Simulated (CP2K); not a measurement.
# CH4O (methanol) at Pade/SZV-MOLOPT-SR-GTH (core potential)

What is the vertical ionisation energy of CH4O (methanol) at Pade/SZV-MOLOPT-SR-GTH (core potential)? 

The calculation is run with CP2K 2026.2.

**What was measured.**

From NIST CCCBDB, for the gas: vertical ionisation energy 10.96 eV.

The runs below are set against these values where they give the same quantity.

### 1 Starting point

CH4O has 6 atoms, charge 0, and is taken as a singlet. As SMILES, `CO`. The coordinates come from a PBE0-D4/def2-TZVP relaxation.

Bond lengths: C1–O2 1.409 Å, C1–H3 1.090 Å, C1–H4 1.097 Å, C1–H5 1.097 Å, O2–H6 0.959 Å. Angles: C1–O2–H6 108.5°, O2–C1–H3 107.0°, O2–C1–H4 112.4°, O2–C1–H5 112.4°, H3–C1–H4 108.1°, H3–C1–H5 108.1°, H4–C1–H5 108.6°.

### 2 The energy at Pade/SZV-MOLOPT-SR-GTH (core potential)

The input, qs.inp:

```
&GLOBAL
  PROJECT_NAME qs
  RUN_TYPE ENERGY
  PRINT_LEVEL MEDIUM
&END
&FORCE_EVAL
  METHOD Quickstep
  &DFT
    BASIS_SET_FILE_NAME BASIS_MOLOPT
    POTENTIAL_FILE_NAME GTH_POTENTIALS
    # Quickstep
    &QS
      METHOD GPW
      EPS_DEFAULT 1.0E-10
    &END
    # real-space grids
    &MGRID
      CUTOFF 400
      REL_CUTOFF 50
      NGRIDS 4
    &END
    # no periodic images
    &POISSON
      PERIODIC NONE
      POISSON_SOLVER MULTIPOLE
    &END
    &SCF
      SCF_GUESS ATOMIC
      EPS_SCF 1.0E-06
      MAX_SCF 80
      ADDED_MOS 3
      &DIAGONALIZATION
        ALGORITHM STANDARD
      &END
      &MIXING
        METHOD PULAY_MIXING
        ALPHA 0.2
        NBUFFER 4
      &END
    &END
    &XC
      &XC_FUNCTIONAL PADE
      &END
    &END
    # extra output
    &PRINT
      &MOMENTS
        PERIODIC F
        REFERENCE COM
        MAX_MOMENT 1
      &END
      &MO ON
        ENERGIES T
        OCCUPATION_NUMBERS T
        NDIGITS 6
        &EACH
          QS_SCF 0
        &END
        ADD_LAST NUMERIC
      &END
      &HIRSHFELD OFF
      &END
    &END
  &END
  &SUBSYS
    # box in angstrom
    &CELL
      ABC 8.7 9 9.2
      PERIODIC NONE
    &END
    &COORD
      C     -0.088400    -0.207400    -0.275700
      O     -0.165000     0.316500     1.030100
      H     -0.864700    -0.968400    -0.360900
      H      0.878800    -0.683600    -0.479200
      H     -0.272700     0.554400    -1.043400
      H      0.512100     0.988500     1.129100
    &END
    &TOPOLOGY
      &CENTER_COORDINATES
      &END
    &END
    &KIND C
      BASIS_SET SZV-MOLOPT-SR-GTH-q4
      POTENTIAL GTH-PADE-q4
    &END
    &KIND O
      BASIS_SET SZV-MOLOPT-SR-GTH-q6
      POTENTIAL GTH-PADE-q6
    &END
    &KIND H
      BASIS_SET SZV-MOLOPT-SR-GTH-q1
      POTENTIAL GTH-PADE-q1
    &END
  &END
&END
```

Started as:

```
$ OMP_NUM_THREADS=1 cp2k.psmp -i qs.inp -o qs.out
```

Standard output:

```text
CP2K| version string:                                       CP2K version 2026.2
[...]
 GLOBAL| Method name                                                        CP2K
[...]
 GLOBAL| Run type                                                         ENERGY
[...]
 DFT| Spin restricted Kohn-Sham (RKS) calculation                            RKS
 DFT| Multiplicity                                                             1
[...]
 DFT| Charge                                                                   0
[...]
 FUNCTIONAL| PADE:
 QS| Method:                                                                 GPW
[...]
 QS| Density cutoff [a.u.]:                                                200.0
[...]
 QS| Relative density cutoff [a.u.]:                                        25.0
[...]
                             - Atoms:                                          6
[...]
                             - Spherical basis functions:                     12
[...]
 Number of electrons:                                                         14
[...]
     1 NoMix/Diag. 0.20E+00    0.3     1.37183591       -23.3262600690 -2.33E+01
[...]
    15 Pulay/Diag. 0.20E+00    0.5     0.00000076       -23.9272598893 -2.33E-06
  *** SCF run converged in    15 steps ***
[...]
  Overlap energy of the core charge distribution:               0.00000159723753
  Self energy of the core charge distribution:                -59.59283696100972
  Core Hamiltonian energy:                                     18.27265279278381
  Hartree energy:                                              23.99321231263580
  Exchange-correlation energy:                                 -6.60028963096142
  Total energy:                                               -23.92725988931400
[...]
                     Mulliken Population Analysis
 #  Atom  Element  Kind  Atomic population                           Net charge
       1     C        1          4.170804                             -0.170804
       2     O        2          6.597516                             -0.597516
       3     H        3          0.849153                              0.150847
       4     H        3          0.873119                              0.126881
       5     H        3          0.873053                              0.126947
       6     H        3          0.636354                              0.363646
 # Total charge                             14.000000                  0.000000
[...]
  Dipole moment [Debye]
    X=  0.1370818E+01 Y=  0.5328751E+00 Z= -0.1615466E+01  Total=      2.1846806
 ENERGY| Total FORCE_EVAL ( QS ) energy [hartree]            -23.927259889314001
[...]
```

Run time: 9.3 s. Hardware: 1 thread of Intel Xeon Platinum 8488C (Sapphire Rapids), shared host; peak memory 0.9 GiB.

### 3 The doublet cation at the same level

The input, molecule.inp:

```
&GLOBAL
 PROJECT molecule
 RUN_TYPE ENERGY
 PRINT_LEVEL MEDIUM
&END GLOBAL

&FORCE_EVAL
 METHOD QS
 &DFT
  BASIS_SET_FILE_NAME BASIS_MOLOPT
  POTENTIAL_FILE_NAME GTH_POTENTIALS
  CHARGE 1
  MULTIPLICITY 2
  UKS T
  # Quickstep
  &QS
   METHOD GPW
   EPS_DEFAULT 1.0E-10
  &END QS
  &MGRID
   CUTOFF 400
   REL_CUTOFF 50
   NGRIDS 4
  &END MGRID
  # cluster boundary conditions
  &POISSON
   PERIODIC NONE
   POISSON_SOLVER MULTIPOLE
  &END POISSON
  # self-consistent field
  &SCF
   SCF_GUESS ATOMIC
   EPS_SCF 1.0E-06
   MAX_SCF 50
   &OT
    MINIMIZER DIIS
    PRECONDITIONER FULL_ALL
   &END OT
   &OUTER_SCF
    EPS_SCF 1.0E-06
    MAX_SCF 10
   &END OUTER_SCF
  &END SCF
  # exchange and correlation
  &XC
   &XC_FUNCTIONAL PADE
   &END XC_FUNCTIONAL
  &END XC
  &PRINT
   &MOMENTS
    PERIODIC F
    REFERENCE COM
    MAX_MOMENT 1
   &END MOMENTS
   &MO_CUBES
    NLUMO 5
    NHOMO -1
    WRITE_CUBE F
   &END MO_CUBES
   &HIRSHFELD OFF
   &END HIRSHFELD
  &END PRINT
 &END DFT
 # atoms, cell and kinds
 &SUBSYS
  &CELL
   ABC 8.7 9 9.2
   PERIODIC NONE
  &END CELL
  &COORD
   SCALED T
   C    0.48902874   0.47583889   0.46537500
   O    0.48022414   0.53405000   0.60730978
   H    0.39979885   0.39128333   0.45611413
   H    0.60020115   0.42292778   0.44325543
   H    0.46784483   0.56048333   0.38192935
   H    0.55805172   0.60871667   0.61807065
  &END COORD
  &KIND C
   BASIS_SET SZV-MOLOPT-SR-GTH-q4
   POTENTIAL GTH-PADE-q4
  &END KIND
  &KIND O
   BASIS_SET SZV-MOLOPT-SR-GTH-q6
   POTENTIAL GTH-PADE-q6
  &END KIND
  &KIND H
   BASIS_SET SZV-MOLOPT-SR-GTH-q1
   POTENTIAL GTH-PADE-q1
  &END KIND
 &END SUBSYS
&END FORCE_EVAL
```

Started as:

```
$ OMP_NUM_THREADS=1 cp2k.psmp molecule.inp > molecule.out
```

Standard output:

```text
CP2K| version string:                                       CP2K version 2026.2
[...]
 GLOBAL| Method name                                                        CP2K
[...]
 GLOBAL| Run type                                                         ENERGY
[...]
 DFT| Spin unrestricted (spin-polarized) Kohn-Sham calculation               UKS
 DFT| Multiplicity                                                             2
[...]
 DFT| Charge                                                                   1
[...]
 FUNCTIONAL| PADE:
 QS| Method:                                                                 GPW
[...]
 QS| Density cutoff [a.u.]:                                                200.0
[...]
 QS| Relative density cutoff [a.u.]:                                        25.0
[...]
                             - Atoms:                                          6
[...]
                             - Spherical basis functions:                     12
[...]
 Number of electrons:                                                          7
[...]
     1 OT DIIS     0.15E+00    0.6     0.28482023       -21.9886789923 -2.20E+01
[...]
    36 OT DIIS     0.15E+00    0.8     0.00000098       -23.5252433987 -6.25E-11
  *** SCF run converged in    36 steps ***
[...]
  Overlap energy of the core charge distribution:               0.00000159723749
  Self energy of the core charge distribution:                -59.59283696100972
  Core Hamiltonian energy:                                     16.97904502225301
  Hartree energy:                                              25.14522015287798
  Exchange-correlation energy:                                 -6.05667321001932
  Total energy:                                               -23.52524339866056
[...]
                     Mulliken Population Analysis
 #  Atom  Element  Kind  Atomic population (alpha,beta) Net charge  Spin moment
       1     C        1         2.121237     1.993885    -0.115122     0.127353
       2     O        2         3.474433     2.785151    -0.259584     0.689282
       3     H        3         0.365829     0.371670     0.262500    -0.005841
       4     H        3         0.405662     0.300320     0.294019     0.105342
       5     H        3         0.405774     0.299759     0.294467     0.106016
       6     H        3         0.227065     0.249216     0.523720    -0.022151
 # Total charge and spin        7.000000     6.000000     1.000000     1.000000
[...]
  Dipole moment [Debye]
    X=  0.1963849E+01 Y=  0.7967294E+00 Z= -0.2247815E+01  Total=      3.0893615
[...]
 HOMO - LUMO gap [eV] :    0.834784
 ENERGY| Total FORCE_EVAL ( QS ) energy [hartree]            -23.525243398660557
[...]
```

Wall time 33 s (1 thread of Intel Xeon Platinum 8488C (Sapphire Rapids), shared host); peak memory 0.72 GiB.

### 4 Outcome

At Pade/SZV-MOLOPT-SR-GTH (core potential):

| quantity | value |
| --- | --- |
| singlet CH4O: total energy | -23.92726 Eh |
| singlet CH4O: dipole moment | 2.18 D |
| singlet CH4O: HOMO energy | -5.07 eV |
| singlet CH4O: LUMO energy | 6.25 eV |
| singlet CH4O: HOMO–LUMO gap | 11.32 eV |
| doublet cation: total energy | -23.52524 Eh |
| doublet cation: HOMO energy (highest over α and β) | -17.30 eV |
| doublet cation: LUMO energy (lowest over α and β) | -16.46 eV |
| doublet cation: ⟨S²⟩ | 0.751 |
| vertical ionisation energy (to the doublet cation) | 10.939 eV |

In words: The vertical ionisation energy comes to 10.94 eV (252 kcal/mol). −ε(HOMO) before ionisation, 5.07 eV, is 5.87 eV below this ionisation energy. The measured vertical value is 10.96 eV (NIST CCCBDB): this level is 0.02 eV (0.2 %) too low. In a minimal basis such a difference can be off by several eV, whatever the method.
